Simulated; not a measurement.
### Question
CuI (zinc blende, space group No. 216) is relaxed with DFT-LDA with PAW potentials. What lattice parameters of the conventional cell result?

### Answer
a = 5.861 Å.

### Question
Is it a metal or does it have a gap at this level?

### Answer
A gap of 1.23 eV, direct.

Measured, for comparison: gap (eV) 3.12 [temperature not stated; as given in arXiv:2211.14644] against 1.23 (no spin–orbit coupling); a (Å) 6.053 [temperature not stated; as given in arXiv:2305.18931] against 5.861. The calculation is for a static lattice.

Space group F-43m (zinc blende). Symmetry was held in the LDA relaxation; phonons on a q-mesh show no instability. No spin polarisation was allowed. Scalar-relativistic: spin–orbit coupling is off unless named, which matters more the heavier the elements.

Potentials: the earlier of the program's two PAW sets. The files were generated under PBE; for other functionals the program regenerates the frozen cores, and for LDA and PBEsol the local potential too.
